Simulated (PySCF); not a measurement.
**NCO (nco radical): U-wB97X-V/STO-3G**

What is the energy change on altering one bond length of NCO (nco radical) at U-wB97X-V/STO-3G? 

The calculation is run with PySCF 2.14.0.

## Step 1: The molecule

NCO: 3 atoms, total charge 0, spin state doublet. As SMILES, `[N]=C=O`. The coordinates come from a PBE0-D4/def2-TZVP relaxation.

Bond lengths: N1–C2 1.222 Å, C2–O3 1.171 Å. Angles: N1–C2–O3 180.0°.

## Step 2: A single-point energy at U-wB97X-V/STO-3G

The input, run.py:

```python
# [N]=C=O
from pyscf import gto, dft

mol = gto.M(
    atom='''
N      1.829633     0.799543     1.094529
C     -0.026078    -0.011338    -0.015685
O     -1.803555    -0.788205    -1.079034
''',
    basis='sto-3g',
    charge=0,
    unit='bohr',
    verbose=4,
    spin=1,
    max_memory=1860,
)

myscf = dft.UKS(mol)
myscf.xc = 'wb97x-v'
myscf.conv_tol = 1e-10
myscf.nlcgrids.level = 1
myscf.grids.level = 5
myscf.kernel()
if not myscf.converged:
    myscf = myscf.newton().run(myscf.mo_coeff, myscf.mo_occ)

e_tot = myscf.e_tot
print('E = %.10f Eh' % e_tot)
```

Launch:

```
$ OMP_NUM_THREADS=1 python run.py
```

The log of the run:

```text
PySCF version 2.14.0

[INPUT] num. atoms = 3
[INPUT] num. electrons = 21
[INPUT] charge = 0
[INPUT] spin (= nelec alpha-beta = 2S) = 1
[INPUT] symmetry False subgroup None
[INPUT] Mole.unit = bohr
[INPUT] Symbol           X                Y                Z      unit          X                Y                Z       unit  Magmom
[INPUT]  1 N      0.968200087947   0.423099934751   0.579199803491 AA    1.829633000000   0.799543000000   1.094529000000 Bohr   0.0
[INPUT]  2 C     -0.013799883306  -0.005999811217  -0.008300144553 AA   -0.026078000000  -0.011338000000  -0.015685000000 Bohr   0.0
[INPUT]  3 O     -0.954400204641  -0.417100123533  -0.571000202608 AA   -1.803555000000  -0.788205000000  -1.079034000000 Bohr   0.0

nuclear repulsion = 52.2688738494726
number of shells = 9
number of NR pGTOs = 45
number of NR cGTOs = 15
basis = sto-3g
ecp = {}

******** <class 'pyscf.dft.uks.UKS'> ********
method = UKS
initial guess = minao
damping factor = 0
level_shift factor = 0
DIIS = <class 'pyscf.scf.diis.CDIIS'>
diis_start_cycle = 1
diis_space = 8
diis_damp = 0
SCF conv_tol = 1e-10
SCF conv_tol_grad = None
SCF max_cycles = 50
direct_scf = True
direct_scf_tol = 1e-13
number electrons alpha = 11  beta = 10
XC library pyscf.dft.libxc version 7.0.0
    S. Lehtola, C. Steigemann, M. J.T. Oliveira, and M. A.L. Marques.,  SoftwareX 7, 1–5 (2018)
XC functionals = wb97x-v
    N. Mardirossian and M. Head-Gordon.,  Phys. Chem. Chem. Phys. 16, 9904-9924 (2014)
radial grids:
    Treutler-Ahlrichs [JCP 102, 346 (1995); DOI:10.1063/1.469408] (M4) radial grids

becke partition: Becke, JCP 88, 2547 (1988); DOI:10.1063/1.454033
pruning grids: <function nwchem_prune>
grids dens level: 5
symmetrized grids: False
atomic radii adjust function: <function treutler_atomic_radii_adjust>
** Following is NLC and NLC Grids **
NLC functional = wb97x-v
radial grids:
    Treutler-Ahlrichs [JCP 102, 346 (1995); DOI:10.1063/1.469408] (M4) radial grids

becke partition: Becke, JCP 88, 2547 (1988); DOI:10.1063/1.454033
pruning grids: <function nwchem_prune>
grids dens level: 1
symmetrized grids: False
atomic radii adjust function: <function treutler_atomic_radii_adjust>
small_rho_cutoff = 0
Set gradient conv threshold to 1e-05
tot grids = 128072
tot grids = 15480
init E= -166.201893828534
[... the frontier-level lines of each cycle are left out ...]


cycle= 1 E= -165.577366127297  delta_E= 0.625  |g|= 0.44  |ddm|= 2.09
cycle= 2 E= -165.604422770712  delta_E= -0.0271  |g|= 0.441  |ddm|= 0.952
cycle= 3 E= -165.697993818263  delta_E= -0.0936  |g|= 0.0722  |ddm|= 0.456
cycle= 4 E= -165.701109226071  delta_E= -0.00312  |g|= 0.0316  |ddm|= 0.109
cycle= 5 E= -165.702249637582  delta_E= -0.00114  |g|= 0.00852  |ddm|= 0.0597
cycle= 6 E= -165.702520782399  delta_E= -0.000271  |g|= 0.00283  |ddm|= 0.0392
cycle= 7 E= -165.702547689486  delta_E= -2.69e-05  |g|= 0.000666  |ddm|= 0.0135
cycle= 8 E= -165.702549576548  delta_E= -1.89e-06  |g|= 0.000196  |ddm|= 0.00364
cycle= 9 E= -165.702549709434  delta_E= -1.33e-07  |g|= 2.27e-05  |ddm|= 0.00118
cycle= 10 E= -165.702549710961  delta_E= -1.53e-09  |g|= 5.65e-06  |ddm|= 0.000113
cycle= 11 E= -165.702549711026  delta_E= -6.55e-11  |g|= 1.33e-06  |ddm|= 2.07e-05
Extra cycle  E= -165.702549711029  delta_E= -2.76e-12  |g|= 1.14e-06  |ddm|= 3.55e-06
converged SCF energy = -165.702549711029  <S^2> = 0.7751814  2S+1 = 2.0250248
E = -165.7025497110 Eh
```

It took 12 s on 1 thread of Intel Xeon Platinum 8488C (Sapphire Rapids), shared host; peak memory 0.19 GiB.

## Step 3: The distorted shape

The input, job.py:

```python
from pyscf import gto, dft

molecule = gto.M(
    atom='''
N        1.753770       0.766367       1.049182
C       -0.013800      -0.006000      -0.008300
O       -0.954400      -0.417100      -0.571000
''',
    spin=1,
    basis='sto-3g',
    verbose=3,
    max_memory=1860,
)

ks = dft.UKS(molecule)
ks.xc = 'wb97x-v'
ks.conv_tol = 1e-10
ks.nlcgrids.level = 1
ks.grids.level = 5
ks.kernel()
if not ks.converged:
    ks = ks.newton().run(ks.mo_coeff, ks.mo_occ)

etot = ks.e_tot
print('Final energy', etot)
```

Launch:

```
$ OMP_NUM_THREADS=1 python job.py
```

The log of the run:

```text
WARN: HOMO -0.148361638878746 >= LUMO -0.148361638878747

converged SCF energy = -165.538774603227  <S^2> = 0.75177613  2S+1 = 2.0017753
Final energy -165.53877460322732
```

It took 15 s on 1 thread of Intel Xeon Platinum 8488C (Sapphire Rapids), shared host; peak memory 0.19 GiB.

## Step 4: What came out

At U-wB97X-V/STO-3G:

| quantity | value |
| --- | --- |
| first shape: total energy | -165.70255 Eh |
| first shape: dipole moment | 1.06 D |
| first shape: HOMO energy (highest over α and β) | -8.28 eV |
| first shape: LUMO energy (lowest over α and β) | -0.20 eV |
| first shape: ⟨S²⟩ | 0.775 |
| distorted shape: total energy | -165.53877 Eh |
| distorted shape: dipole moment | 1.53 D |
| distorted shape: HOMO energy (highest over α and β) | -4.53 eV |
| distorted shape: LUMO energy (lowest over α and β) | 3.56 eV |
| distorted shape: ⟨S²⟩ | 0.752 |
| energy change with the N1–C2 bond stretched from 1.222 to 2.200 Å | 4.457 eV |

In words: With the N1–C2 bond stretched from 1.222 to 2.200 Å the energy rises by 4.46 eV (103 kcal/mol). The first shape isn't relaxed at this level, so the change isn't measured from a minimum. The minimal basis adds a large error of its own.
